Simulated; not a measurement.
According to DFT-LDA with PAW potentials, HfO$_{2}$ in the monoclinic phase (P2_1/c; Hf on 4e, O on 4e, O on 4e) relaxes to a = 5.047 Å, b = 5.140 Å, c = 5.216 Å, β = 99.6°. Against the elements it lies at -3.68 eV/atom, with no fitted shifts.

It is gapped at this level: 3.94 eV (indirect). The electron mass is 0.92, 0.92, 3.2 mₑ (principal values). The hole mass is 1.8, 2.9, 15 mₑ (principal values).

The elastic constants imply a Debye temperature near 473 K. Born charges are Hf +5.16, O -2.60 to -2.56 e. Without the LO–TO term the highest mode at Γ lies at 772 cm^-1.

Measured, for comparison: gap (eV) 5.70 [temperature not stated; as given in Kamal Choudhary, Qin Zhang, Andrew C.E. Reid et al., Scientific Data (2018), arXiv:1804.01032] against 3.94 (no spin–orbit coupling). The calculation is for a static lattice.

Symmetry was held in the LDA relaxation. No spin polarisation was allowed. The references are the lowest solids computed at this level, not always the standard phases (solids in place of the gases). Spin–orbit coupling is left out wherever it is not named.

Potentials: the later of the program's two PAW sets.
